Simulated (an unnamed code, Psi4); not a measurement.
System: disodium, Na2, charge 0, multiplicity 1. SMILES: [Na][Na]
Structure (B3LYP-D3(BJ)/def2-TZVP (unnamed code) minimum search):
```
Na
Na 1 3.0545
```
Charge 0, spin multiplicity 1.

Wanted: enthalpy of formation at 298 K, in kcal/mol. Terms: UHF or UKS for open shells; non-relativistic; 6-31G* and kin with 6d, 5d where marked; spin-orbit terms left out. Ab initio and DFT rows: single points at B3LYP-D3(BJ) geometries (unnamed code), with unscaled harmonic terms from B3LYP/6-31G* at its own minima, enthalpies of formation by atomisation with measured atoms.

```json
[
 {"species": "[Na][Na]", "coefficient": "+1", "E at wB97X-D/6-31G* (Psi4), Eh": "-324.53097", "E at PBE/def2-TZVPD (unnamed code), Eh": "-324.34937", "H(298 K) - E, kcal/mol": "2.70"},
 {"species": "Na atom", "coefficient": "-2", "E at wB97X-D/6-31G* (Psi4), Eh": "-162.25226", "E at PBE/def2-TZVPD (unnamed code), Eh": "-162.16048", "H(298 K) - E, kcal/mol": "-"}
]
```

The atoms take no thermal term, since their enthalpies of formation at 0 K are used: the result is the sum of coefficient times E, plus the molecule's thermal term, plus number times (enthalpy of formation minus H(298) - H(0)) over the atoms. Measured values of the atoms (G2/97 table in ASE), kcal/mol:

| atom | number | enthalpy of formation of the gas at 0 K | H(298) - H(0) of the element's standard state |
|---|---|---|---|
| Na | 2 | 25.69 | 1.54 |

Measured values: G2/97 table in ASE (Curtiss et al.); they hold spin-orbit and core effects, anharmonicity.  Value to compare with, the measured value: 34.0 kcal/mol. 1 Eh = 627.5095 kcal/mol.

**Question.** Work the quantity out at each level, and compare with the measured value.

**Answer.** 
- wB97X-D/6-31G*: the sum of coefficient times E is -0.02645 Eh, or -16.60 kcal/mol; the thermal terms add 2.70; the atoms' measured terms add 48.30. Result: 34.4 kcal/mol. Its error against the measured value is 0.4 kcal/mol.
- PBE/def2-TZVPD: the sum of coefficient times E is -0.02841 Eh, or -17.83 kcal/mol; the thermal terms add 2.70; the atoms' measured terms add 48.30. Result: 33.2 kcal/mol. Its error against the measured value is -0.8 kcal/mol.
